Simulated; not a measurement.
Property card for TiPbO$_{3}$

TiPbO$_{3}$:
Space group Pm-3m (No. 221); a = 3.935 Å, b = 3.935 Å, c = 3.935 Å, α = 90.00°, β = 90.00°, γ = 90.00°

```csv
atom,site,symmetry,x,y,z
Pb,1a,m-3m,0.0000,0.0000,0.0000
Ti,1b,m-3m,0.5000,0.5000,0.5000
O,3c,4/mm.m,0.0000,0.5000,0.5000
```

Space group Pm-3m (No. 221), cubic perovskite; conventional cell a = b = c = 3.9350 Å, α = β = γ = 90.00°.

Method: the unnamed program at the r²SCAN level (PAW). Geometry: relaxed at this level of theory. Other levels are named where they apply.

**Cell and energy**

```
Property                                                       Value
-----------------------------------------------------  -------------
Volume per atom                                             12.19 Å³
Density                                                   8.26 g/cm³
Formation energy from the elements (no fitted shifts)  -2.49 eV/atom
```

**Electronic structure**

```
Quantity                                                                                                                       Value
-------------------------------------------------------------------------  ---------------------------------------------------------
Band gap                                                                                       1.92 eV (smallest direct gap 1.92 eV)
Valence-band maximum                                                                                                            at X
Conduction-band minimum                                                                                                         at Γ
Electron effective mass, band 1 of 3 at the edge                                              1.0 along [110], 0.78 along [111] (mₑ)
Electron effective mass, band 2 of 3 at the edge                           0.48 along [100], 0.88 along [110], 0.68 along [111] (mₑ)
Electron effective mass, band 3 of 3 at the edge                           0.48 along [100], 0.48 along [110], 0.68 along [111] (mₑ)
Electron effective mass with spin–orbit coupling, band 1 of 2 at the edge   1.5 along [100], 0.95 along [110], 0.75 along [111] (mₑ)
Electron effective mass with spin–orbit coupling, band 2 of 2 at the edge  0.48 along [100], 0.57 along [110], 0.68 along [111] (mₑ)
Hole effective mass                                                                           0.24, 0.76, 0.76 mₑ (principal values)
Hole effective mass with spin–orbit coupling                                                  0.23, 0.75, 0.75 mₑ (principal values)
HSE06 gap on the r²SCAN cell                                                                                                 2.72 eV
Gap with spin–orbit coupling                                                                                                 1.88 eV
```

**Mechanics**

```
Property                                                                      Result
--------------------------------------------  --------------------------------------
Bulk modulus (Birch–Murnaghan fit)                                           193 GPa
Pressure derivative B′                                                           4.4
Elastic constants (relaxed ions, GPa)                C11 = 320, C12 = 129, C44 = 109
Mechanical stability                          stable (all eigenvalues of C positive)
Hill bulk and shear moduli                                           193 and 103 GPa
Young's modulus                                                              263 GPa
Poisson's ratio                                                                 0.27
Debye temperature from the elastic constants                                   509 K
```

**Dielectric response**

```
Property                                                          Value
----------------------------------------  -----------------------------
Electronic dielectric constant ε∞ (DFPT)                           7.59
Born charges (a third of the trace)       Pb +3.87, Ti +7.09, O -3.65 e
```

**Phonons**

```
Item                                                                           Value
--------------------------------------------------  --------------------------------
Highest zone-centre frequency (without LO–TO term)                          485 cm⁻¹
Zone-centre stability                               unstable, softest mode 172i cm⁻¹
Dynamical stability on the path                          unstable, down to 174i cm⁻¹
```

**Charges**

```
Quantity                               Value
-------------  -----------------------------
Bader charges  Pb +1.45, Ti +2.35, O -1.27 e
```

Measured values beside these (the calculation is for a static lattice, so differences also hold thermal and zero-point effects unless the basis says static lattice):

| quantity | measured | r²SCAN | basis and source |
|---|---|---|---|
| a (Å) | 3.930 | 3.935 | 0 K or low temperature; 0 K; cubic phase extrapolated to 0 K; as given in D. I. Bilc, R. Orlando, R. Shaltaf et al., Physical Review B (2008), arXiv:0805.0753 |

This is a known high-temperature phase of the composition, computed here at zero pressure and temperature. The r²SCAN relaxation kept the symmetry of its start. The run is not spin-polarised. The references are the lowest solids computed at this level, not always the standard phases (solids in place of the gases). Scalar-relativistic: spin–orbit coupling is off unless named, which matters more the heavier the elements.

Potentials: the later of the program's two PAW sets.
